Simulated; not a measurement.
MgS (rock salt, Fm-3m), plane-wave PAW r²SCAN, all energies at zero smearing, with the estimated change up to a 700 eV cutoff added, with one set of potentials and settings (totals compare only within such a set). Cell of 2 atoms (1 Mg, 1 S): -2835.578 eV.

```csv
element,reference phase,E (eV/atom)
Mg,"P6_3/mmc, 2 atoms in the cell",-1926.4086
S,"P2/c, 32 atoms in the cell",-905.8156
```

Formation energy per atom, worked out: (-2835.578 − 1×(-1926.4086) − 1×(-905.8156))/2 = -1.677 eV/atom (-162 kJ per mol of atoms), at 0 K, without zero-point energy or fitted corrections.

Measured, for comparison: ΔH_f (eV/atom) -1.79 [room temperature; 298 K; as given in Yubo Zhang, Daniil A. Kitchaev, Julia Yang et al., npj Computational Materials (2018), doi:10.1038/s41524-018-0065-z] against -1.68. The calculation is for a static lattice.

Symmetry was held in the r²SCAN relaxation. The references are the lowest solids computed at this level, not always the standard phases.

Potentials: the later of the program's two PAW sets.
